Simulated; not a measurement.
According to plane-wave PAW r²SCAN, In in the body-centred tetragonal structure (I4/mmm) relaxes to a = 3.221 Å, c = 5.053 Å. In has 12 nearest neighbours from 3.22 Å (cuboctahedral).

Electronic character: metallic (no gap).

Measured, for comparison: V (Å³/atom) 25.70 [static lattice; 0 K; as given in K. Lejaeghere, V. Van Speybroeck, G. Van Oost et al., Critical reviews in solid state and materials sciences (2013), arXiv:1204.2733] against 26.22. The calculation is for a static lattice.

The cell was relaxed with r²SCAN under the symmetry of its start. Axis ratios of metals converge slowly with the k-mesh, so a and c are less sure than the volume. Spin–orbit coupling is left out wherever it is not named.

Potentials: the earlier of the program's two PAW sets. The files were generated under PBE; for other functionals the program regenerates the frozen cores, and for LDA and PBEsol the local potential too.
